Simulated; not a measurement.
**BSiH₄ (quartet): one geometry, many settings**

Aim: run BSiH₄ (quartet) at one geometry under a spread of methods and options, and see what each costs and gives.

Computed with an electronic-structure code, Gaussian basis. Level: the settings change from run to run.

16 further runs of the same task are left out: 4 that didn't finish, 12 set aside as unsound or not needed.

### 1 The system

The geometry is a PBE0/def2-TZVP stationary point (not a proven minimum) of the parent state, kept for this charge and spin.

6 atoms, charge 0, spin multiplicity 4.

Atoms are counted from 1 here; the program's logs count them from 0.

Bond lengths: Si1–B2 1.922 Å, Si1–H3 1.484 Å, Si1–H4 1.484 Å, B2–H5 1.194 Å, B2–H6 1.194 Å. Angles: B2–Si1–H3 124.8°, B2–Si1–H4 124.8°, H3–Si1–H4 110.4°, Si1–B2–H5 119.7°, Si1–B2–H6 119.7°, H5–B2–H6 120.6°.

### 2 CCSD(T)/def2-mTZVP

in.yaml

```yaml
crystal:
  periodic: [false, false, false]
  atoms:
    - {symbol: Si, position_ang: [0.000000, 0.000000, 0.562441]}
    - {symbol: B, position_ang: [0.000000, 0.000000, -1.359948]}
    - {symbol: H, position_ang: [0.000000, 1.218724, 1.409347]}
    - {symbol: H, position_ang: [0.000000, -1.218724, 1.409347]}
    - {symbol: H, position_ang: [0.000000, 1.037036, -1.952056]}
    - {symbol: H, position_ang: [0.000000, -1.037036, -1.952056]}
basis:
  gaussian: {orbitals: def2-mTZVP}
magnetization: {spin_polarized: true, initial_magnetization: 3}
hamiltonian: {xc: {name: PBE0}, pseudopotentials: {relativity: none}}
correlation: {method: ccsd_t, electrons: outside_noble_gas}
accuracy: high
scf: {lower_state_search: off}
```

Run with:

```sh
$ dft run in.yaml --threads 1 --pin off --events-out ev --progress --plain --max-ram 2393MiB
```

Output, shortened:

```text
Functional definition: PBE0
  name "PBE0"
  cite "Adamo & Barone, J. Chem. Phys. 110, 6158 (1999) doi:10.1063/1.478522"
  cite "Perdew, Burke & Ernzerhof, Phys. Rev. Lett. 77, 3865 (1996) doi:10.1103/PhysRevLett.77.3865"
  parent pbe
[...]
1062 factors; integrals over basis functions are off by at most 3.9e-9 eV
[...]
mean field -8607.40285345 eV, -316.3162205572 hartree, gradient 6.2e-8 eV, S^2 3.756469; 0 other end points of the search recorded, 0 dependent functions left out
6 core orbitals not correlated: weight in the atoms' cores, before any rotation towards them, 1.000 or more for the frozen orbitals, at most 0.000 for the correlated occupied ones
reference -8589.95827958 eV, -315.6751442917 hartree; 7, 4 occupied and 40, 43 virtual orbitals, 1062 factors
second order -3.97834408 eV of doubles, -0.19768531 eV of singles
cycle   1  -4.71739774 eV  change   -5.5e-1 eV  update   6.6e-2
[...]
cycle  24  -5.00007967 eV  change   4.0e-10 eV  update  4.1e-10
perturbative correction -0.15088429 eV, -0.0055448955 hartree
Total energy: -8595.10924354 eV, -315.8644387258 hartree
Checks for a lower state left out: stability, starts, cluster_reference, orbital_swaps, neighbouring_geometries, increment
```

Wall time 6.5 s (1 thread of AMD EPYC 7R43, shared host).

From the report: ⟨S²⟩ of the determinant 3.756 (pure quartet: 3.75); correlation -5.1510 eV; T1 0.016; largest double amplitude 0.04. The orbitals are Kohn-Sham ones, so correlation energy and T1 don't compare with those on Hartree-Fock orbitals.

### 3 MRCISD+Q(relaxed)(3,6)/STO-3G

in.yaml

```yaml
crystal:
  periodic: [false, false, false]
  atoms:
    - {symbol: Si, position_ang: [0.000000, 0.000000, 0.562441]}
    - {symbol: B, position_ang: [0.000000, 0.000000, -1.359948]}
    - {symbol: H, position_ang: [0.000000, 1.218724, 1.409347]}
    - {symbol: H, position_ang: [0.000000, -1.218724, 1.409347]}
    - {symbol: H, position_ang: [0.000000, 1.037036, -1.952056]}
    - {symbol: H, position_ang: [0.000000, -1.037036, -1.952056]}
basis:
  gaussian: {orbitals: STO-3G, fitting: {mean_field: def2-universal-jkfit}}
magnetization: {spin_polarized: false, initial_magnetization: 3}
correlation: {method: fic_mrcisd_q_relaxed, electrons: outside_noble_gas, active_space: {window: {electrons: 3, orbitals: 6}}}
```

Launched as before.

Output, shortened:

```text
Functional definition: HF
  name "HF"
  cite "Fock, Z. Phys. 61, 126 (1930) doi:10.1007/BF01340294"
  parent pbe
[...]
275 factors; integrals over basis functions are off by at most 7.5e-3 eV
[...]
mean field -8489.53573472 eV, -311.9846838369 hartree, gradient 1.9e-6 eV, S^2 3.750000; 3 other end points of the search recorded, 0 dependent functions left out
reference -8489.53573472 eV, -311.9846838369 hartree; 13, 10 occupied and 5, 8 virtual orbitals, 275 factors
state -8489.53599814 eV, -311.9846935175 hartree
contracted CI cycle   1: correlation -0.00000000 eV, -0.0000000000 hartree, residual 9.42e0 eV
contracted CI cycle   2: correlation -2.27974855 eV, -0.0837792140 hartree, residual 1.98e0 eV
contracted CI cycle   3: correlation -2.38398633 eV, -0.0876098817 hartree, residual 4.25e-1 eV
contracted CI cycle   4: correlation -2.38925339 eV, -0.0878034428 hartree, residual 1.38e-1 eV
contracted CI cycle   5: correlation -2.38984128 eV, -0.0878250473 hartree, residual 4.93e-2 eV
contracted CI cycle   6: correlation -2.38991705 eV, -0.0878278315 hartree, residual 1.60e-2 eV
contracted CI cycle   7: correlation -2.38992465 eV, -0.0878281111 hartree, residual 4.47e-3 eV
contracted CI cycle   8: correlation -2.38992529 eV, -0.0878281345 hartree, residual 1.34e-3 eV
state -8489.53599814 eV, -311.9846935175 hartree; corrected -8492.10263128 eV, -312.0790155456 hartree
WARN: 3 active orbitals are nearly empty or full. The corrections depend on them more than the energy does, and are more stable in an active space without them
Total energy: -8492.10263128 eV, -312.0790155456 hartree
```

It took 1.7 s on 1 thread of AMD EPYC 7R43, shared host.

From the report: 4 determinants; active occupations 1.00, 1.00, 1.00, 0.00, 0.00, 0.00. The report marks this result as in doubt.

### 4 HF/cc-pVDZ

in.yaml: that of step 3 with these lines changed.

```diff
@@ -10,4 +10,5 @@
 basis:
-  gaussian: {orbitals: STO-3G, fitting: {mean_field: def2-universal-jkfit}}
+  gaussian: {orbitals: cc-pVDZ}
 magnetization: {spin_polarized: false, initial_magnetization: 3}
-correlation: {method: fic_mrcisd_q_relaxed, electrons: outside_noble_gas, active_space: {window: {electrons: 3, orbitals: 6}}}
+hamiltonian: {xc: hf, pseudopotentials: {relativity: none}}
+output: {forces: true, orbitals: {seedname: orbitals}}
```

The command is unchanged.

Output, shortened:

```text
Functional definition: HF
  name "HF"
  cite "Fock, Z. Phys. 61, 126 (1930) doi:10.1007/BF01340294"
  parent pbe
[...]
486 factors; integrals over basis functions are off by at most 1.2e-3 eV
[...]
mean field -8590.17388142 eV, -315.6830675133 hartree, gradient 4.6e-5 eV, S^2 3.750000; 0 other end points of the search recorded, 0 dependent functions left out
[...]
reference -8590.17388142 eV, -315.6830675133 hartree; 13, 10 occupied and 39, 42 virtual orbitals, 486 factors
Total energy: -8590.17388142 eV, -315.6830675133 hartree
Atom 0 at     0.000000     0.000000     0.562441 Å, force    -0.000000    -0.000000     5.356957 eV/Å
Atom 1 at     0.000000     0.000000    -1.359948 Å, force     0.000000     0.000000    -6.037863 eV/Å
Atom 2 at     0.000000     1.218724     1.409347 Å, force    -0.000000     0.181827    -0.806507 eV/Å
Atom 3 at     0.000000    -1.218724     1.409347 Å, force    -0.000000    -0.181827    -0.806507 eV/Å
Atom 4 at     0.000000     1.037036    -1.952056 Å, force     0.000000     0.726270     1.146960 eV/Å
Atom 5 at     0.000000    -1.037036    -1.952056 Å, force    -0.000000    -0.726270     1.146960 eV/Å
Dipole moment:     0.000000    -0.000000     0.320806 e Å
```

Wall time 0.54 s (1 thread of AMD EPYC 7R43, shared host).

### 5 MP2 on UHF/STO-3G

in.yaml: that of step 4 with these lines changed.

```diff
@@ -10,5 +10,5 @@
 basis:
-  gaussian: {orbitals: cc-pVDZ}
-magnetization: {spin_polarized: false, initial_magnetization: 3}
-hamiltonian: {xc: hf, pseudopotentials: {relativity: none}}
-output: {forces: true, orbitals: {seedname: orbitals}}
+  gaussian: {orbitals: STO-3G, point_charges: [{charge: 0.50, position_ang: [4.137, -0.773, 0.655]}]}
+magnetization: {spin_polarized: true, initial_magnetization: 3}
+correlation: {method: mp2, electrons: valence}
+output: {forces: true}
```

The command is unchanged.

Output, shortened:

```text
Functional definition: HF
  name "HF"
  cite "Fock, Z. Phys. 61, 126 (1930) doi:10.1007/BF01340294"
  parent pbe
[...]
209 factors; integrals over basis functions are off by at most 6.8e-5 eV
[...]
mean field -8489.55719327 eV, -311.9854724242 hartree, gradient 2.6e-6 eV, S^2 3.764454; 0 other end points of the search recorded, 0 dependent functions left out
6 core orbitals not correlated: weight in the atoms' cores, before any rotation towards them, 0.999 or more for the frozen orbitals, at most 0.000 for the correlated occupied ones
reference -8489.55719327 eV, -311.9854724242 hartree; 7, 4 occupied and 5, 8 virtual orbitals, 209 factors
second order -1.52469736 eV of doubles, -0.00000000 eV of singles
[...]
Total energy: -8491.08189063 eV, -312.0415040185 hartree
Atom 0 at     0.000000     0.000000     0.562441 Å, force    -0.003397     0.048121     6.020893 eV/Å
Atom 1 at     0.000000     0.000000    -1.359948 Å, force     0.080212    -0.020150    -6.905701 eV/Å
Atom 2 at     0.000000     1.218724     1.409347 Å, force    -0.039661    -0.613550    -1.283497 eV/Å
Atom 3 at     0.000000    -1.218724     1.409347 Å, force    -0.035205     0.598666    -1.294531 eV/Å
Atom 4 at     0.000000     1.037036    -1.952056 Å, force    -0.020646    -0.036319     1.745898 eV/Å
Atom 5 at     0.000000    -1.037036    -1.952056 Å, force    -0.017971     0.032066     1.745245 eV/Å
Dipole moment:    -0.030473     0.008574     0.490813 e Å
```

It took 0.21 s on 1 thread of AMD EPYC 7R43, shared host.

From the report: ⟨S²⟩ of the determinant 3.764 (pure quartet: 3.75).

### 6 MP2 on UHF/cc-pVDZ

in.yaml: that of step 5 with these lines changed.

```diff
@@ -10,5 +10,5 @@
 basis:
-  gaussian: {orbitals: STO-3G, point_charges: [{charge: 0.50, position_ang: [4.137, -0.773, 0.655]}]}
+  gaussian: {orbitals: cc-pVDZ, fitting: {mean_field: def2-universal-jkfit}}
 magnetization: {spin_polarized: true, initial_magnetization: 3}
-correlation: {method: mp2, electrons: valence}
+correlation: {method: mp2, electrons: outside_noble_gas}
 output: {forces: true}
```

The command is unchanged.

Output, shortened:

```text
Functional definition: HF
  name "HF"
  cite "Fock, Z. Phys. 61, 126 (1930) doi:10.1007/BF01340294"
  parent pbe
[...]
275 factors; integrals over basis functions are off by at most 3.4e-1 eV
[...]
mean field -8590.31194171 eV, -315.6881411351 hartree, gradient 2.9e-6 eV, S^2 3.766905; 2 other end points of the search recorded, 0 dependent functions left out
6 core orbitals not correlated: weight in the atoms' cores, before any rotation towards them, 1.000 or more for the frozen orbitals, at most 0.000 for the correlated occupied ones
reference -8590.31194171 eV, -315.6881411351 hartree; 7, 4 occupied and 39, 42 virtual orbitals, 275 factors
second order -4.45512241 eV of doubles, -0.00000000 eV of singles
[...]
Total energy: -8594.76706412 eV, -315.8518638639 hartree
Atom 0 at     0.000000     0.000000     0.562441 Å, force    -0.000000     0.000000     4.514483 eV/Å
Atom 1 at     0.000000     0.000000    -1.359948 Å, force     0.000000    -0.000000    -5.157079 eV/Å
Atom 2 at     0.000000     1.218724     1.409347 Å, force    -0.000000     0.289656    -0.652376 eV/Å
Atom 3 at     0.000000    -1.218724     1.409347 Å, force    -0.000000    -0.289656    -0.652376 eV/Å
Atom 4 at     0.000000     1.037036    -1.952056 Å, force    -0.000000     0.990340     0.973674 eV/Å
Atom 5 at     0.000000    -1.037036    -1.952056 Å, force    -0.000000    -0.990340     0.973674 eV/Å
Dipole moment:     0.000000    -0.000000     0.295517 e Å
```

It took 0.51 s on 1 thread of AMD EPYC 7R43, shared host.

From the report: ⟨S²⟩ of the determinant 3.767 (pure quartet: 3.75).

### 7 CCSD(T) on UHF/cc-pVDZ

in.yaml: that of step 6 with these lines changed.

```diff
@@ -10,5 +10,5 @@
 basis:
-  gaussian: {orbitals: cc-pVDZ, fitting: {mean_field: def2-universal-jkfit}}
+  gaussian: {orbitals: cc-pVDZ}
 magnetization: {spin_polarized: true, initial_magnetization: 3}
-correlation: {method: mp2, electrons: outside_noble_gas}
+correlation: {method: ccsd_t, electrons: valence}
 output: {forces: true}
```

Launched as before.

Output, shortened:

```text
Functional definition: HF
  name "HF"
  cite "Fock, Z. Phys. 61, 126 (1930) doi:10.1007/BF01340294"
  parent pbe
[...]
486 factors; integrals over basis functions are off by at most 1.2e-3 eV
[...]
mean field -8590.31239534 eV, -315.6881578058 hartree, gradient 3.9e-6 eV, S^2 3.766908; 5 other end points of the search recorded, 0 dependent functions left out
determinant -8590.31239534 eV, -315.6881578058 hartree, with singles and doubles -8595.94014203 eV, -315.8949736821 hartree
determinant -8589.02206035 eV, -315.6407388695 hartree, with singles and doubles -8594.75840418 eV, -315.8515456171 hartree
determinant -8587.74617811 eV, -315.5938510619 hartree, with singles and doubles -8593.40545753 eV, -315.8018257448 hartree
determinant -8587.37587944 eV, -315.5802428368 hartree, with singles and doubles -8593.01517151 eV, -315.7874829980 hartree
[...]
second order -4.46414376 eV of doubles, -0.00000000 eV of singles
cycle   1  -5.62786770 eV  change   -1.2e-4 eV  update   5.5e-4
[...]
cycle   9  -5.62796163 eV  change    5.0e-7 eV  update   3.3e-7
perturbative correction -0.14573607 eV, -0.0053557019 hartree
[...]
Total energy: -8596.08609305 eV, -315.9003372830 hartree
Atom 0 at     0.000000     0.000000     0.562441 Å, force     0.000000     0.000000     4.292177 eV/Å
Atom 1 at     0.000000     0.000000    -1.359948 Å, force     0.000000    -0.000000    -4.908173 eV/Å
Atom 2 at     0.000000     1.218724     1.409347 Å, force    -0.000000     0.404751    -0.529740 eV/Å
Atom 3 at     0.000000    -1.218724     1.409347 Å, force    -0.000000    -0.404751    -0.529740 eV/Å
Atom 4 at     0.000000     1.037036    -1.952056 Å, force    -0.000000     1.097109     0.837737 eV/Å
Atom 5 at     0.000000    -1.037036    -1.952056 Å, force    -0.000000    -1.097109     0.837737 eV/Å
Dipole moment:    -0.000000    -0.000000     0.298207 e Å
```

Run time: 7.5 s. Hardware: 1 thread of AMD EPYC 7R43, shared host.

From the report: ⟨S²⟩ of the determinant 3.767 (pure quartet: 3.75); correlation -5.7737 eV; T1 0.020; largest double amplitude 0.04.

### 8 HF/6-31G*

in.yaml: that of step 7 with these lines changed.

```diff
@@ -10,5 +10,5 @@
 basis:
-  gaussian: {orbitals: cc-pVDZ}
-magnetization: {spin_polarized: true, initial_magnetization: 3}
-correlation: {method: ccsd_t, electrons: valence}
-output: {forces: true}
+  gaussian: {orbitals: "6-31G*"}
+magnetization: {spin_polarized: false, initial_magnetization: 3}
+hamiltonian: {xc: hf}
+output: {forces: true, orbitals: {seedname: orbitals}}
```

Launched as before.

Output, shortened:

```text
Functional definition: HF
  name "HF"
  cite "Fock, Z. Phys. 61, 126 (1930) doi:10.1007/BF01340294"
  parent pbe
[...]
434 factors; integrals over basis functions are off by at most 8.1e-4 eV
[...]
mean field -8589.54431871 eV, -315.6599315104 hartree, gradient 2.0e-5 eV, S^2 3.750000; 1 other end points of the search recorded, 0 dependent functions left out
[...]
reference -8589.54431871 eV, -315.6599315104 hartree; 13, 10 occupied and 29, 32 virtual orbitals, 434 factors
Total energy: -8589.54431871 eV, -315.6599315104 hartree
Atom 0 at     0.000000     0.000000     0.562441 Å, force    -0.000000    -0.000000     5.351767 eV/Å
Atom 1 at     0.000000     0.000000    -1.359948 Å, force     0.000000    -0.000000    -6.075388 eV/Å
Atom 2 at     0.000000     1.218724     1.409347 Å, force    -0.000000     0.013589    -0.903338 eV/Å
Atom 3 at     0.000000    -1.218724     1.409347 Å, force    -0.000000    -0.013589    -0.903338 eV/Å
Atom 4 at     0.000000     1.037036    -1.952056 Å, force    -0.000000     0.542732     1.265149 eV/Å
Atom 5 at     0.000000    -1.037036    -1.952056 Å, force    -0.000000    -0.542732     1.265149 eV/Å
Dipole moment:     0.000000    -0.000000     0.338192 e Å
```

Wall time 0.54 s (1 thread of AMD EPYC 7R43, shared host).

### 9 MP2 on ROHF/STO-3G

in.yaml: that of step 8 with these lines changed.

```diff
@@ -10,5 +10,5 @@
 basis:
-  gaussian: {orbitals: "6-31G*"}
+  gaussian: {orbitals: STO-3G, fitting: {mean_field: def2-universal-jkfit}}
 magnetization: {spin_polarized: false, initial_magnetization: 3}
-hamiltonian: {xc: hf}
-output: {forces: true, orbitals: {seedname: orbitals}}
+hamiltonian: {pseudopotentials: {relativity: scalar}}
+correlation: {method: mp2, electrons: all}
```

Same command.

Output:

```text
Functional definition: HF
  name "HF"
  cite "Fock, Z. Phys. 61, 126 (1930) doi:10.1007/BF01340294"
  parent pbe
  exchange = exact_x
  correlation = 0
275 factors; integrals over basis functions are off by at most 7.5e-3 eV
mean field evaluation 1: about -8501.4337 eV, gradient 1.1e1 eV
mean field evaluation 2: about -8502.1928 eV, gradient 2.7e0 eV
mean field evaluation 4: about -8502.2644 eV, gradient 1.1e-1 eV
mean field evaluation 8: about -8486.4458 eV, gradient 6.4e0 eV
mean field evaluation 16: about -8489.1251 eV, gradient 2.4e0 eV
mean field evaluation 32: about -8486.4458 eV, gradient 6.4e0 eV
mean field -8502.26469745 eV, -312.4524645891 hartree, gradient 1.9e-6 eV, S^2 3.750000; 5 other end points of the search recorded, 0 dependent functions left out
reference -8502.26469745 eV, -312.4524645891 hartree; 13, 10 occupied and 5, 8 virtual orbitals, 275 factors
second order -1.62759824 eV of doubles, -0.04470089 eV of singles
Total energy: -8503.93699658 eV, -312.5139204487 hartree
Relativity: scalar
```

Wall time 0.3 s (1 thread of AMD EPYC 7R43, shared host).

### 10 CCSD on UHF/STO-3G

in.yaml: that of step 9 with these lines changed.

```diff
@@ -10,5 +10,5 @@
 basis:
-  gaussian: {orbitals: STO-3G, fitting: {mean_field: def2-universal-jkfit}}
-magnetization: {spin_polarized: false, initial_magnetization: 3}
+  gaussian: {orbitals: STO-3G}
+magnetization: {spin_polarized: true, initial_magnetization: 3}
 hamiltonian: {pseudopotentials: {relativity: scalar}}
-correlation: {method: mp2, electrons: all}
+correlation: {method: ccsd, electrons: outside_noble_gas}
```

Same command.

Output, shortened:

```text
Functional definition: HF
  name "HF"
  cite "Fock, Z. Phys. 61, 126 (1930) doi:10.1007/BF01340294"
  parent pbe
[...]
209 factors; integrals over basis functions are off by at most 6.8e-5 eV
[...]
mean field -8502.35106946 eV, -312.4556387020 hartree, gradient 2.6e-6 eV, S^2 3.764659; 1 other end points of the search recorded, 0 dependent functions left out
determinant -8502.35106946 eV, -312.4556387020 hartree, with singles and doubles -8504.77037557 eV, -312.5445465617 hartree
determinant -8500.36483301 eV, -312.3826458589 hartree, with singles and doubles -8502.91367344 eV, -312.4763140171 hartree
6 core orbitals not correlated: weight in the atoms' cores, before any rotation towards them, 0.999 or more for the frozen orbitals, at most 0.000 for the correlated occupied ones
reference -8502.35106946 eV, -312.4556387020 hartree; 7, 4 occupied and 5, 8 virtual orbitals, 209 factors
second order -1.52195547 eV of doubles, -0.00000000 eV of singles
cycle   1  -2.41930461 eV  change    1.5e-6 eV  update   2.8e-4
[...]
cycle   6  -2.41929951 eV  change   -8.8e-6 eV  update   2.2e-6
Total energy: -8504.77036897 eV, -312.5445463192 hartree
Relativity: scalar
```

It took 0.36 s on 1 thread of AMD EPYC 7R43, shared host.

From the report: ⟨S²⟩ of the determinant 3.765 (pure quartet: 3.75); correlation -2.4193 eV; T1 0.010; largest double amplitude 0.07.

### 11 The runs in one table

Where basis and cores are those of an earlier UCCSDT(Q)/cc-pVDZ run (-8596.1270 eV), and the state is the same kind, the miss against it is given. † marks a result that the program doubts.

```csv
level,correlated,functions,energy (eV),from UCCSDT(Q) (meV),time
CCSD(T)/def2-mTZVP (on PBE0 orbitals),outside noble gas,53,-8595.1092,,6.5 s
"MRCISD+Q(relaxed)(3,6)/STO-3G †",outside noble gas,18,-8492.1026,,1.7 s
HF/cc-pVDZ,,52,-8590.1739,,0.54 s
MP2 on UHF/STO-3G (beside a point charge),valence,18,-8491.0819,,0.21 s
MP2 on UHF/cc-pVDZ,outside noble gas,52,-8594.7671,1359.9,0.51 s
CCSD(T) on UHF/cc-pVDZ,valence,52,-8596.0861,40.9,7.5 s
HF/6-31G*,,42,-8589.5443,,0.54 s
MP2 on ROHF/STO-3G (relativity set),all,18,-8503.9370,,0.3 s
CCSD on UHF/STO-3G (relativity set),outside noble gas,18,-8504.7704,,0.36 s
```

### 12 What came out

```
quantity                                              value
    runs                                                  9
quickest  MP2 on UHF/STO-3G (beside a point charge), 0.21 s
 slowest                      CCSD(T) on UHF/cc-pVDZ, 7.5 s
```

In words: Total energies in different bases, with other cores or another treatment of relativity can't be set against each other. CCSD(T) on UHF/cc-pVDZ took 36 times as long as MP2 on UHF/STO-3G (beside a point charge); the jobs differ in more than the method. Among the correlated runs with a miss given, it spans +41 to +1360 meV.
